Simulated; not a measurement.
**HClO (triplet): correlated methods under varied settings at distance Cl1–H2 along a hydrogen transfer = 1.189 Å**

Aim: run HClO (triplet) at one geometry under a spread of methods and options, and see what each costs and gives.

Program: an electronic-structure code, Gaussian basis. Level of theory: the settings change from run to run. These are calculated values, not measurements.

10 further runs of the same task are left out: 10 that didn't finish.

## (1) The geometry

The geometry derives from fragments relaxed apart (PBE0/def2-TZVP) and kept rigid, so it is no stationary point. A hydrogen atom is moved between rigid fragments.

3 atoms, charge 0, spin multiplicity 3.

Atoms are counted from 1 here; the program's logs count them from 0.

Bond lengths: Cl1–H2 1.189 Å.

## (2) MP2 on ROHF/def2-mTZVP

The input, in.yaml:

```yaml
crystal:
  periodic: [false, false, false]
  atoms:
    - {symbol: Cl, position_ang: [0.000000, 0.000000, -1.358667]}
    - {symbol: H, position_ang: [0.000000, 0.000000, -0.169667]}
    - {symbol: O, position_ang: [0.000000, 0.000000, 1.528333]}
basis:
  gaussian: {orbitals: def2-mTZVP}
magnetization: {spin_polarized: false, initial_magnetization: 2}
correlation: {method: mp2, electrons: outside_noble_gas}
output: {forces: true}
```

Launch:

```console
$ dft run in.yaml --threads 1 --pin off --events-out ev --progress --plain --max-ram 2393MiB
```

What it wrote:

```text
Functional definition: HF
  name "HF"
  cite "Fock, Z. Phys. 61, 126 (1930) doi:10.1007/BF01340294"
  parent pbe
  exchange = exact_x
  correlation = 0
432 factors; integrals over basis functions are off by at most 6.2e-4 eV
mean field evaluation 1: about -14552.8863 eV, gradient 1.4e1 eV
mean field evaluation 2: about -14552.8868 eV, gradient 1.4e1 eV
mean field evaluation 4: about -14554.5448 eV, gradient 3.6e0 eV
mean field evaluation 8: about -14554.7069 eV, gradient 1.6e-3 eV
mean field evaluation 16: about -14554.7573 eV, gradient 9.2e-1 eV
mean field evaluation 32: about -14554.7046 eV, gradient 7.0e-1 eV
mean field evaluation 64: about -14554.8154 eV, gradient 2.5e-6 eV
mean field -14554.81542258 eV, -534.8796011718 hartree, gradient 2.5e-6 eV, S^2 2.000000; 7 other end points of the search recorded, 0 dependent functions left out
mean field evaluation 96: about -14554.9661 eV, gradient 5.5e-2 eV
6 core orbitals not correlated: weight in the atoms' cores, before any rotation towards them, 1.000 or more for the frozen orbitals, at most 0.000 for the correlated occupied ones
reference -14554.81542258 eV, -534.8796011718 hartree; 8, 6 occupied and 35, 37 virtual orbitals, 432 factors
second order -7.11303428 eV of doubles, -0.10379759 eV of singles
the calculation of the forces begins
Total energy: -14562.03225445 eV, -535.1448148512 hartree
Atom 0 at     0.000000     0.000000    -1.358667 Å, force    -0.000000     0.000000    -5.010859 eV/Å
Atom 1 at     0.000000     0.000000    -0.169667 Å, force    -0.000000    -0.000000     3.923577 eV/Å
Atom 2 at     0.000000     0.000000     1.528333 Å, force     0.000000     0.000000     1.087281 eV/Å
Dipole moment:    -0.000000     0.000000     0.431543 e Å
```

It took 2.5 s on 1 thread of Intel Xeon Platinum 8175M at 2.50GHz, shared host.

## (3) NEVPT2(8,6)/cc-pVDZ

Edit in.yaml of step 2 so:

```diff
@@ -7,5 +7,5 @@
 basis:
-  gaussian: {orbitals: def2-mTZVP}
+  gaussian: {orbitals: cc-pVDZ}
 magnetization: {spin_polarized: false, initial_magnetization: 2}
-correlation: {method: mp2, electrons: outside_noble_gas}
+correlation: {method: sc_nevpt2, electrons: valence, active_space: {window: {electrons: 8, orbitals: 6}}}
 output: {forces: true}
```

Launched as before.

What it wrote, cut to the lines that bear on the results:

```text
Functional definition: HF
  name "HF"
  cite "Fock, Z. Phys. 61, 126 (1930) doi:10.1007/BF01340294"
  parent pbe
[...]
367 factors; integrals over basis functions are off by at most 1.2e-3 eV
[...]
mean field -14554.35122032 eV, -534.8625420531 hartree, gradient 1.2e-6 eV, S^2 2.000000; 9 other end points of the search recorded, 0 dependent functions left out
reference -14554.35122032 eV, -534.8625420531 hartree; 14, 12 occupied and 23, 25 virtual orbitals, 367 factors
state -14554.73660039 eV, -534.8767045096 hartree
state -14554.73660039 eV, -534.8767045096 hartree; corrected -14561.20667645 eV, -535.1144754191 hartree
state -14554.70373603 eV, -534.8754967666 hartree
state -14554.70373603 eV, -534.8754967666 hartree; corrected -14561.09309229 eV, -535.1103012784 hartree
state -14554.73660039 eV, -534.8767045096 hartree; corrected -14561.20667645 eV, -535.1144754191 hartree
state -14554.73639451 eV, -534.8766969436 hartree
state -14554.73639451 eV, -534.8766969436 hartree; corrected -14561.17768565 eV, -535.1134100271 hartree
state -14554.73660039 eV, -534.8767045096 hartree; corrected -14561.20667645 eV, -535.1144754191 hartree
[...]
Total energy: -14561.20667645 eV, -535.1144754191 hartree
Atom 0 at     0.000000     0.000000    -1.358667 Å, force    -0.000000    -0.000000    -5.261034 eV/Å
Atom 1 at     0.000000     0.000000    -0.169667 Å, force    -0.000000    -0.000000     4.156486 eV/Å
Atom 2 at     0.000000     0.000000     1.528333 Å, force     0.000000     0.000000     1.104548 eV/Å
Dipole moment:     0.000000     0.000000     0.428705 e Å
```

It took 7 s on 1 thread of Intel Xeon Platinum 8175M at 2.50GHz, shared host.

From the report: 44 determinants; active occupations 2.00, 2.00, 1.98, 1.00, 1.00, 0.02.

## (4) BCCD(T) on ROHF/cc-pVDZ

Edit in.yaml of step 3 so:

```diff
@@ -9,3 +9,4 @@
 magnetization: {spin_polarized: false, initial_magnetization: 2}
-correlation: {method: sc_nevpt2, electrons: valence, active_space: {window: {electrons: 8, orbitals: 6}}}
+correlation: {method: bccd_t, electrons: outside_noble_gas}
+scf: {lower_state_search: full}
 output: {forces: true}
```

Same command.

What it wrote, cut to the lines that bear on the results:

```text
Functional definition: HF
  name "HF"
  cite "Fock, Z. Phys. 61, 126 (1930) doi:10.1007/BF01340294"
  parent pbe
[...]
367 factors; integrals over basis functions are off by at most 1.2e-3 eV
[...]
mean field -14554.35122032 eV, -534.8625420531 hartree, gradient 1.2e-6 eV, S^2 2.000000; 15 other end points of the search recorded, 0 dependent functions left out
[...]
determinant -14554.35122032 eV, -534.8625420531 hartree, with singles and doubles -14562.15653240 eV, -535.1493819815 hartree
determinant -14554.21833677 eV, -534.8576586728 hartree, with singles and doubles -14562.03426108 eV, -535.1448885935 hartree
determinant -14554.35122032 eV, -534.8625420531 hartree, with singles and doubles -14562.15694688 eV, -535.1493972132 hartree
determinant -14554.21833677 eV, -534.8576586728 hartree, with singles and doubles -14562.03448954 eV, -535.1448969890 hartree
6 core orbitals not correlated: weight in the atoms' cores, before any rotation towards them, 1.000 or more for the frozen orbitals, at most 0.000 for the correlated occupied ones
reference -14554.35122032 eV, -534.8625420531 hartree; 8, 6 occupied and 23, 25 virtual orbitals, 367 factors
second order -6.86915973 eV of doubles, -0.10029452 eV of singles
cycle   1  -7.80462498 eV  change    1.1e-3 eV  update   2.4e-3
[...]
cycle  13  -7.80352249 eV  change   -1.8e-8 eV  update   3.8e-8
perturbative correction -0.09699002 eV, -0.0035643176 hartree
[...]
Total energy: -14562.25173283 eV, -535.1528805327 hartree
Atom 0 at     0.000000     0.000000    -1.358667 Å, force    -0.000000    -0.000000    -5.160284 eV/Å
Atom 1 at     0.000000     0.000000    -0.169667 Å, force    -0.000000     0.000000     4.045262 eV/Å
Atom 2 at     0.000000     0.000000     1.528333 Å, force    -0.000000    -0.000000     1.115022 eV/Å
Dipole moment:     0.000000     0.000000     0.434540 e Å
```

It took 8 s on 1 thread of Intel Xeon Platinum 8175M at 2.50GHz, shared host.

From the report: correlation -7.9005 eV; largest double amplitude 0.04.

## (5) CCSD on UHF/def2-SVPD

The input, in.yaml:

```yaml
crystal:
  periodic: [false, false, false]
  atoms:
    - {symbol: Cl, position_ang: [0.000000, 0.000000, -1.358667]}
    - {symbol: H, position_ang: [0.000000, 0.000000, -0.169667]}
    - {symbol: O, position_ang: [0.000000, 0.000000, 1.528333]}
basis:
  gaussian: {orbitals: def2-SVPD}
magnetization: {spin_polarized: true, initial_magnetization: 2}
correlation: {method: ccsd, electrons: outside_noble_gas}
accuracy: high
output: {forces: true}
```

The command is unchanged.

What it wrote, cut to the lines that bear on the results:

```text
Functional definition: HF
  name "HF"
  cite "Fock, Z. Phys. 61, 126 (1930) doi:10.1007/BF01340294"
  parent pbe
[...]
974 factors; integrals over basis functions are off by at most 3.2e-9 eV
[...]
mean field -14548.77415705 eV, -534.6575887583 hartree, gradient 3.6e-8 eV, S^2 2.008920; 6 other end points of the search recorded, 0 dependent functions left out
determinant -14548.77415705 eV, -534.6575887583 hartree, with singles and doubles -14556.94320377 eV, -534.9577956880 hartree
determinant -14548.65625605 eV, -534.6532559765 hartree, with singles and doubles -14556.85628010 eV, -534.9546013022 hartree
determinant -14548.77415705 eV, -534.6575887583 hartree, with singles and doubles -14556.98716690 eV, -534.9594113034 hartree
determinant -14548.65625605 eV, -534.6532559765 hartree, with singles and doubles -14556.89976062 eV, -534.9561991818 hartree
6 core orbitals not correlated: weight in the atoms' cores, before any rotation towards them, 1.000 or more for the frozen orbitals, at most 0.000 for the correlated occupied ones
reference -14548.77415705 eV, -534.6575887583 hartree; 8, 6 occupied and 44, 46 virtual orbitals, 974 factors
second order -7.33946663 eV of doubles, -0.00000000 eV of singles
cycle   1  -8.21300962 eV  change    2.3e-7 eV  update   1.6e-6
[...]
cycle  13  -8.21300940 eV  change  -3.3e-10 eV  update  7.4e-10
[...]
Total energy: -14556.98716646 eV, -534.9594112870 hartree
Atom 0 at     0.000000     0.000000    -1.358667 Å, force    -0.000000    -0.000000    -4.863131 eV/Å
Atom 1 at     0.000000     0.000000    -0.169667 Å, force     0.000000     0.000000     3.788654 eV/Å
Atom 2 at     0.000000     0.000000     1.528333 Å, force    -0.000000    -0.000000     1.074477 eV/Å
Dipole moment:     0.000000     0.000000     0.362854 e Å
```

Run time: 25 s. Hardware: 1 thread of Intel Xeon Platinum 8175M at 2.50GHz, shared host; peak memory 0.35 GiB.

From the report: ⟨S²⟩ of the determinant 2.009 (pure triplet: 2.00); correlation -8.2130 eV; T1 0.010; largest double amplitude 0.02.

## (6) The runs in one table

Where basis and cores are those of an earlier UCCSDT(Q)/cc-pVDZ run (-14562.2724 eV), and the state is the same kind, the miss against it is given.

```csv
level,correlated,functions,energy (eV),from UCCSDT(Q) (meV),time
MP2 on ROHF/def2-mTZVP,outside noble gas,49,-14562.0323,,2.5 s
"NEVPT2(8,6)/cc-pVDZ",valence,37,-14561.2067,,7 s
BCCD(T) on ROHF/cc-pVDZ,outside noble gas,37,-14562.2517,20.6,8 s
CCSD on UHF/def2-SVPD,outside noble gas,58,-14556.9872,,25 s
```

## (7) What came out

```
quantity                          value
    runs                              4
quickest  MP2 on ROHF/def2-mTZVP, 2.5 s
 slowest    CCSD on UHF/def2-SVPD, 25 s
```

In words: Total energies in different bases, with other cores or another treatment of relativity can't be set against each other. CCSD on UHF/def2-SVPD took 10 times as long as MP2 on ROHF/def2-mTZVP; the jobs differ in more than the method.
